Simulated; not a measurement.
# H₂Cl (doublet): PBE, r2SCAN, PBE0 over a scan of the distance H1–H2 along a hydrogen transfer, cc-pVDZ, part 2 of 3

Gaussian basis; cc-pVDZ, all electrons in the functionals. Earlier steps stand in the parts before.

## (14) r2SCAN, 0.835 Å

The input, in.yaml:

```yaml
crystal:
  periodic: [false, false, false]
  atoms:
    - {symbol: H, position_ang: [0.000000, 0.000000, -1.082000]}
    - {symbol: H, position_ang: [0.000000, 0.000000, -0.247000]}
    - {symbol: Cl, position_ang: [0.000000, 0.000000, 1.329000]}
basis:
  gaussian: {orbitals: cc-pVDZ}
magnetization: {spin_polarized: true, initial_magnetization: 1}
hamiltonian: {xc: {name: r2SCAN}}
```

Started as:

```bash
$ dft run in.yaml --threads 1 --pin off --events-out ev --progress --plain --max-ram 5632MiB --backend cpu
```

What it wrote, cut to the lines that bear on the results:

```text
Functional definition: r2SCAN
  name "r2SCAN"
  cite "Furness, Kaplan, Ning, Perdew & Sun, J. Phys. Chem. Lett. 11, 8208 (2020) doi:10.1021/acs.jpclett.0c02405"
  cite "Furness, Kaplan, Ning, Perdew & Sun, J. Phys. Chem. Lett. 11, 9248 (2020) doi:10.1021/acs.jpclett.0c03077"
  parent r2scan
[...]
280 factors; integrals over basis functions are off by at most 1.3e-3 eV
[...]
mean field -12551.97644977 eV, -461.2766264938 hartree, gradient 1.3e-5 eV, S^2 0.757579; 4 other end points of the search recorded, 0 dependent functions left out
reference -12551.97645577 eV, -461.2766267142 hartree; 10, 9 occupied and 18, 19 virtual orbitals, 280 factors
Total energy: -12551.97645577 eV, -461.2766267142 hartree
```

It took 1.3 s on 1 thread of AMD EPYC 7R13, shared host.

From the report: ⟨S²⟩ of the determinant 0.758 (pure doublet: 0.75).

From 0.745 Å: -88.5 meV.

## (15) r2SCAN, 0.880 Å

The input, in.yaml:

```yaml
crystal:
  periodic: [false, false, false]
  atoms:
    - {symbol: H, position_ang: [0.000000, 0.000000, -1.097000]}
    - {symbol: H, position_ang: [0.000000, 0.000000, -0.217000]}
    - {symbol: Cl, position_ang: [0.000000, 0.000000, 1.314000]}
basis:
  gaussian: {orbitals: cc-pVDZ}
magnetization: {spin_polarized: true, initial_magnetization: 1}
hamiltonian: {xc: {name: r2SCAN}}
```

Same command.

What it wrote, cut to the lines that bear on the results:

```text
Functional definition: r2SCAN
  name "r2SCAN"
  cite "Furness, Kaplan, Ning, Perdew & Sun, J. Phys. Chem. Lett. 11, 8208 (2020) doi:10.1021/acs.jpclett.0c02405"
  cite "Furness, Kaplan, Ning, Perdew & Sun, J. Phys. Chem. Lett. 11, 9248 (2020) doi:10.1021/acs.jpclett.0c03077"
  parent r2scan
[...]
280 factors; integrals over basis functions are off by at most 1.5e-3 eV
[...]
mean field -12551.98368115 eV, -461.2768922420 hartree, gradient 1.7e-5 eV, S^2 0.758009; 3 other end points of the search recorded, 0 dependent functions left out
reference -12551.98368720 eV, -461.2768924646 hartree; 10, 9 occupied and 18, 19 virtual orbitals, 280 factors
Total energy: -12551.98368720 eV, -461.2768924646 hartree
```

Wall time 1.2 s (1 thread of AMD EPYC 7R13, shared host).

From the report: ⟨S²⟩ of the determinant 0.758 (pure doublet: 0.75).

From 0.745 Å: -95.8 meV.

## (16) r2SCAN, 0.926 Å

The input, in.yaml:

```yaml
crystal:
  periodic: [false, false, false]
  atoms:
    - {symbol: H, position_ang: [0.000000, 0.000000, -1.112333]}
    - {symbol: H, position_ang: [0.000000, 0.000000, -0.186333]}
    - {symbol: Cl, position_ang: [0.000000, 0.000000, 1.298667]}
basis:
  gaussian: {orbitals: cc-pVDZ}
magnetization: {spin_polarized: true, initial_magnetization: 1}
hamiltonian: {xc: {name: r2SCAN}}
output: {forces: true}
```

Launched as before.

What it wrote:

```text
Functional definition: r2SCAN
  name "r2SCAN"
  cite "Furness, Kaplan, Ning, Perdew & Sun, J. Phys. Chem. Lett. 11, 8208 (2020) doi:10.1021/acs.jpclett.0c02405"
  cite "Furness, Kaplan, Ning, Perdew & Sun, J. Phys. Chem. Lett. 11, 9248 (2020) doi:10.1021/acs.jpclett.0c03077"
  parent r2scan
  parameter k0 = 0.174
  parameter k1 = 0.065
  parameter a1 = 4.9479
  exchange = r2scan_x(k0 = k0, k1 = k1, a1 = a1)
  correlation = r2scan_c
282 factors; integrals over basis functions are off by at most 1.0e-3 eV
mean field evaluation 1: about -12551.7788 eV, gradient 4.7e0 eV
mean field evaluation 2: about -12551.9274 eV, gradient 2.9e0 eV
mean field evaluation 4: about -12551.9803 eV, gradient 3.9e-1 eV
mean field evaluation 8: about -12551.9827 eV, gradient 1.4e-3 eV
mean field -12551.98268909 eV, -461.2768557845 hartree, gradient 2.7e-5 eV, S^2 0.757943; 0 other end points of the search recorded, 0 dependent functions left out
the calculation of the forces begins
reference -12551.98269523 eV, -461.2768560104 hartree; 10, 9 occupied and 18, 19 virtual orbitals, 282 factors
Total energy: -12551.98269523 eV, -461.2768560104 hartree
Atom 0 at     0.000000     0.000000    -1.112333 Å, force     0.000000    -0.000000    -0.157802 eV/Å
Atom 1 at     0.000000     0.000000    -0.186333 Å, force    -0.000000     0.000000    -0.068980 eV/Å
Atom 2 at     0.000000     0.000000     1.298667 Å, force     0.000000    -0.000000     0.226782 eV/Å
Dipole moment:     0.000000    -0.000000    -0.340995 e Å
```

It took 0.77 s on 1 thread of AMD EPYC 7R13, shared host.

From the report: ⟨S²⟩ of the determinant 0.758 (pure doublet: 0.75).

From 0.745 Å: -94.8 meV.

## (17) r2SCAN, 0.971 Å

The input, in.yaml:

```yaml
crystal:
  periodic: [false, false, false]
  atoms:
    - {symbol: H, position_ang: [0.000000, 0.000000, -1.127333]}
    - {symbol: H, position_ang: [0.000000, 0.000000, -0.156333]}
    - {symbol: Cl, position_ang: [0.000000, 0.000000, 1.283667]}
basis:
  gaussian: {orbitals: cc-pVDZ}
magnetization: {spin_polarized: true, initial_magnetization: 1}
hamiltonian: {xc: {name: r2SCAN}}
```

The command is unchanged.

What it wrote, cut to the lines that bear on the results:

```text
Functional definition: r2SCAN
  name "r2SCAN"
  cite "Furness, Kaplan, Ning, Perdew & Sun, J. Phys. Chem. Lett. 11, 8208 (2020) doi:10.1021/acs.jpclett.0c02405"
  cite "Furness, Kaplan, Ning, Perdew & Sun, J. Phys. Chem. Lett. 11, 9248 (2020) doi:10.1021/acs.jpclett.0c03077"
  parent r2scan
[...]
282 factors; integrals over basis functions are off by at most 1.1e-3 eV
[...]
mean field -12551.97780127 eV, -461.2766761607 hartree, gradient 3.9e-5 eV, S^2 0.757328; 0 other end points of the search recorded, 0 dependent functions left out
reference -12551.97780752 eV, -461.2766763903 hartree; 10, 9 occupied and 18, 19 virtual orbitals, 282 factors
Total energy: -12551.97780752 eV, -461.2766763903 hartree
```

Run time: 0.67 s. Hardware: 1 thread of AMD EPYC 7R13, shared host.

From the report: ⟨S²⟩ of the determinant 0.757 (pure doublet: 0.75).

From 0.745 Å: -89.9 meV.

## (18) r2SCAN, 1.016 Å

The input, in.yaml:

```yaml
crystal:
  periodic: [false, false, false]
  atoms:
    - {symbol: H, position_ang: [0.000000, 0.000000, -1.142333]}
    - {symbol: H, position_ang: [0.000000, 0.000000, -0.126333]}
    - {symbol: Cl, position_ang: [0.000000, 0.000000, 1.268667]}
basis:
  gaussian: {orbitals: cc-pVDZ}
magnetization: {spin_polarized: true, initial_magnetization: 1}
hamiltonian: {xc: {name: r2SCAN}}
output: {forces: true}
```

Same command.

What it wrote:

```text
Functional definition: r2SCAN
  name "r2SCAN"
  cite "Furness, Kaplan, Ning, Perdew & Sun, J. Phys. Chem. Lett. 11, 8208 (2020) doi:10.1021/acs.jpclett.0c02405"
  cite "Furness, Kaplan, Ning, Perdew & Sun, J. Phys. Chem. Lett. 11, 9248 (2020) doi:10.1021/acs.jpclett.0c03077"
  parent r2scan
  parameter k0 = 0.174
  parameter k1 = 0.065
  parameter a1 = 4.9479
  exchange = r2scan_x(k0 = k0, k1 = k1, a1 = a1)
  correlation = r2scan_c
282 factors; integrals over basis functions are off by at most 1.3e-3 eV
mean field evaluation 1: about -12551.7076 eV, gradient 5.3e0 eV
mean field evaluation 2: about -12551.8653 eV, gradient 4.0e0 eV
mean field evaluation 4: about -12551.9641 eV, gradient 5.4e-1 eV
mean field evaluation 8: about -12551.9669 eV, gradient 3.5e-3 eV
mean field -12551.96692945 eV, -461.2762766285 hartree, gradient 1.7e-5 eV, S^2 0.756312; 0 other end points of the search recorded, 0 dependent functions left out
the calculation of the forces begins
reference -12551.96693580 eV, -461.2762768619 hartree; 10, 9 occupied and 18, 19 virtual orbitals, 282 factors
Total energy: -12551.96693580 eV, -461.2762768619 hartree
Atom 0 at     0.000000     0.000000    -1.142333 Å, force    -0.000000    -0.000000    -0.260707 eV/Å
Atom 1 at     0.000000     0.000000    -0.126333 Å, force     0.000000     0.000000    -0.354823 eV/Å
Atom 2 at     0.000000     0.000000     1.268667 Å, force    -0.000000    -0.000000     0.615530 eV/Å
Dipole moment:    -0.000000    -0.000000    -0.345512 e Å
```

Wall time 0.76 s (1 thread of AMD EPYC 7R13, shared host).

From the report: ⟨S²⟩ of the determinant 0.756 (pure doublet: 0.75).

From 0.745 Å: -79.0 meV.

## (19) r2SCAN, 1.061 Å

The input, in.yaml:

```yaml
crystal:
  periodic: [false, false, false]
  atoms:
    - {symbol: H, position_ang: [0.000000, 0.000000, -1.157333]}
    - {symbol: H, position_ang: [0.000000, 0.000000, -0.096333]}
    - {symbol: Cl, position_ang: [0.000000, 0.000000, 1.253667]}
basis:
  gaussian: {orbitals: cc-pVDZ}
magnetization: {spin_polarized: true, initial_magnetization: 1}
hamiltonian: {xc: {name: r2SCAN}}
```

Launched as before.

What it wrote, cut to the lines that bear on the results:

```text
Functional definition: r2SCAN
  name "r2SCAN"
  cite "Furness, Kaplan, Ning, Perdew & Sun, J. Phys. Chem. Lett. 11, 8208 (2020) doi:10.1021/acs.jpclett.0c02405"
  cite "Furness, Kaplan, Ning, Perdew & Sun, J. Phys. Chem. Lett. 11, 9248 (2020) doi:10.1021/acs.jpclett.0c03077"
  parent r2scan
[...]
284 factors; integrals over basis functions are off by at most 7.6e-4 eV
[...]
mean field -12551.94261924 eV, -461.2753832448 hartree, gradient 1.2e-5 eV, S^2 0.755140; 0 other end points of the search recorded, 0 dependent functions left out
reference -12551.94262568 eV, -461.2753834815 hartree; 10, 9 occupied and 18, 19 virtual orbitals, 284 factors
Total energy: -12551.94262568 eV, -461.2753834815 hartree
```

It took 0.67 s on 1 thread of AMD EPYC 7R13, shared host.

From the report: ⟨S²⟩ of the determinant 0.755 (pure doublet: 0.75).

From 0.745 Å: -54.7 meV.

## (20) PBE0, 0.693 Å

The input, in.yaml:

```yaml
crystal:
  periodic: [false, false, false]
  atoms:
    - {symbol: H, position_ang: [0.000000, 0.000000, -1.034667]}
    - {symbol: H, position_ang: [0.000000, 0.000000, -0.341667]}
    - {symbol: Cl, position_ang: [0.000000, 0.000000, 1.376333]}
basis:
  gaussian: {orbitals: cc-pVDZ}
magnetization: {spin_polarized: true, initial_magnetization: 1}
hamiltonian: {xc: {name: PBE0}}
output: {forces: true, orbitals: {seedname: orbitals}}
```

The command is unchanged.

What it wrote:

```text
Functional definition: PBE0
  name "PBE0"
  cite "Adamo & Barone, J. Chem. Phys. 110, 6158 (1999) doi:10.1063/1.478522"
  cite "Perdew, Burke & Ernzerhof, Phys. Rev. Lett. 77, 3865 (1996) doi:10.1103/PhysRevLett.77.3865"
  parent pbe
  parameter a = 0.25
  parameter kappa = 0.804
  parameter beta = 0.06672455060314922
  exchange = (1 - a)*pbe_x(kappa = kappa, mu = beta*pi^2/3) + a*exact_x
  correlation = pbe_c(beta = beta)
280 factors; integrals over basis functions are off by at most 1.6e-3 eV
mean field evaluation 1: about -12548.2166 eV, gradient 3.8e0 eV
mean field evaluation 2: about -12548.3159 eV, gradient 1.2e0 eV
mean field evaluation 4: about -12548.3897 eV, gradient 5.4e-1 eV
mean field evaluation 8: about -12548.3921 eV, gradient 1.9e-2 eV
mean field evaluation 16: about -12548.3921 eV, gradient 1.9e-5 eV
mean field -12548.39206312 eV, -461.1449027138 hartree, gradient 1.9e-5 eV, S^2 0.754704; 1 other end points of the search recorded, 0 dependent functions left out
the calculation of the forces begins
reference -12548.39207739 eV, -461.1449032385 hartree; 10, 9 occupied and 18, 19 virtual orbitals, 280 factors
Total energy: -12548.39207739 eV, -461.1449032385 hartree
Atom 0 at     0.000000     0.000000    -1.034667 Å, force    -0.000000    -0.000000    -4.459081 eV/Å
Atom 1 at     0.000000     0.000000    -0.341667 Å, force     0.000000     0.000000     3.795236 eV/Å
Atom 2 at     0.000000     0.000000     1.376333 Å, force    -0.000000    -0.000000     0.663845 eV/Å
Dipole moment:    -0.000000     0.000000    -0.221266 e Å
```

Run time: 0.58 s. Hardware: 1 thread of AMD EPYC 7R13, shared host.

From the report: ⟨S²⟩ of the determinant 0.755 (pure doublet: 0.75).

## (21) PBE0, 0.745 Å

The input, in.yaml:

```yaml
crystal:
  periodic: [false, false, false]
  atoms:
    - {symbol: H, position_ang: [0.000000, 0.000000, -1.052000]}
    - {symbol: H, position_ang: [0.000000, 0.000000, -0.307000]}
    - {symbol: Cl, position_ang: [0.000000, 0.000000, 1.359000]}
basis:
  gaussian: {orbitals: cc-pVDZ}
magnetization: {spin_polarized: true, initial_magnetization: 1}
hamiltonian: {xc: {name: PBE0}}
output: {orbitals: {seedname: orbitals}}
```

Launched as before.

What it wrote, cut to the lines that bear on the results:

```text
Functional definition: PBE0
  name "PBE0"
  cite "Adamo & Barone, J. Chem. Phys. 110, 6158 (1999) doi:10.1063/1.478522"
  cite "Perdew, Burke & Ernzerhof, Phys. Rev. Lett. 77, 3865 (1996) doi:10.1103/PhysRevLett.77.3865"
  parent pbe
[...]
280 factors; integrals over basis functions are off by at most 1.5e-3 eV
[...]
mean field -12548.53442388 eV, -461.1501343753 hartree, gradient 2.1e-5 eV, S^2 0.755862; 1 other end points of the search recorded, 0 dependent functions left out
reference -12548.53443804 eV, -461.1501348959 hartree; 10, 9 occupied and 18, 19 virtual orbitals, 280 factors
Total energy: -12548.53443804 eV, -461.1501348959 hartree
```

Run time: 0.49 s. Hardware: 1 thread of AMD EPYC 7R13, shared host.

From the report: ⟨S²⟩ of the determinant 0.756 (pure doublet: 0.75).

## (22) PBE0, 0.790 Å

The input, in.yaml:

```yaml
crystal:
  periodic: [false, false, false]
  atoms:
    - {symbol: H, position_ang: [0.000000, 0.000000, -1.067000]}
    - {symbol: H, position_ang: [0.000000, 0.000000, -0.277000]}
    - {symbol: Cl, position_ang: [0.000000, 0.000000, 1.344000]}
basis:
  gaussian: {orbitals: cc-pVDZ}
magnetization: {spin_polarized: true, initial_magnetization: 1}
hamiltonian: {xc: {name: PBE0}}
output: {forces: true, orbitals: {seedname: orbitals}}
```

Launched as before.

What it wrote:

```text
Functional definition: PBE0
  name "PBE0"
  cite "Adamo & Barone, J. Chem. Phys. 110, 6158 (1999) doi:10.1063/1.478522"
  cite "Perdew, Burke & Ernzerhof, Phys. Rev. Lett. 77, 3865 (1996) doi:10.1103/PhysRevLett.77.3865"
  parent pbe
  parameter a = 0.25
  parameter kappa = 0.804
  parameter beta = 0.06672455060314922
  exchange = (1 - a)*pbe_x(kappa = kappa, mu = beta*pi^2/3) + a*exact_x
  correlation = pbe_c(beta = beta)
280 factors; integrals over basis functions are off by at most 1.5e-3 eV
mean field evaluation 1: about -12548.4260 eV, gradient 3.8e0 eV
mean field evaluation 2: about -12548.5132 eV, gradient 1.9e0 eV
mean field evaluation 4: about -12548.5315 eV, gradient 6.6e-1 eV
mean field evaluation 8: about -12548.5908 eV, gradient 2.4e-2 eV
mean field evaluation 16: about -12548.5908 eV, gradient 2.7e-5 eV
mean field -12548.59080497 eV, -461.1522063423 hartree, gradient 2.7e-5 eV, S^2 0.757018; 1 other end points of the search recorded, 0 dependent functions left out
the calculation of the forces begins
reference -12548.59081912 eV, -461.1522068622 hartree; 10, 9 occupied and 18, 19 virtual orbitals, 280 factors
Total energy: -12548.59081912 eV, -461.1522068622 hartree
Atom 0 at     0.000000     0.000000    -1.067000 Å, force    -0.000000     0.000000    -1.260616 eV/Å
Atom 1 at     0.000000     0.000000    -0.277000 Å, force     0.000000    -0.000000     0.762318 eV/Å
Atom 2 at     0.000000     0.000000     1.344000 Å, force    -0.000000    -0.000000     0.498299 eV/Å
Dipole moment:    -0.000000    -0.000000    -0.273107 e Å
```

Wall time 0.52 s (1 thread of AMD EPYC 7R13, shared host).

From the report: ⟨S²⟩ of the determinant 0.757 (pure doublet: 0.75).

From 0.745 Å: -56.4 meV.

[end of part 2 of 3]
